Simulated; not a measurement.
### Question
Rh (fcc (Cu type), space group No. 225) is relaxed with PBE+D3(BJ) in a plane-wave PAW code. What lattice parameters of the conventional cell result?

### Answer
a = 3.793 Å.

Measured, for comparison: a (Å) 3.794 [static lattice; 0 K; as given in Daniel Mejia-Rodriguez, S. B. Trickey, Physical review. B. (2018), arXiv:1807.09216] against 3.793. The calculation is for a static lattice.

Space group Fm-3m (fcc (Cu type)). The PBE+D3(BJ) relaxation kept the symmetry of its start. No spin polarisation was allowed. The pairwise dispersion correction was not fitted to metals.

Potentials: the earlier of the program's two PAW sets.
